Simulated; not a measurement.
CsI (CsCl type, space group No. 221) is relaxed with plane-wave PAW PBE. What lattice parameters of the conventional cell result?

a = 4.666 Å.

Is it a metal or does it have a gap at this level?

A gap of 3.69 eV, indirect.

Measured, for comparison: gap (eV) 6.20 [temperature not stated; as given in arXiv:cond-mat/9809176] against 3.69. The calculation is for a static lattice.

Space group Pm-3m (CsCl type). The cell was relaxed with PBE under the symmetry of its start. Scalar-relativistic: spin–orbit coupling is off unless named, which matters more the heavier the elements.

Potentials: the later of the program's two PAW sets.
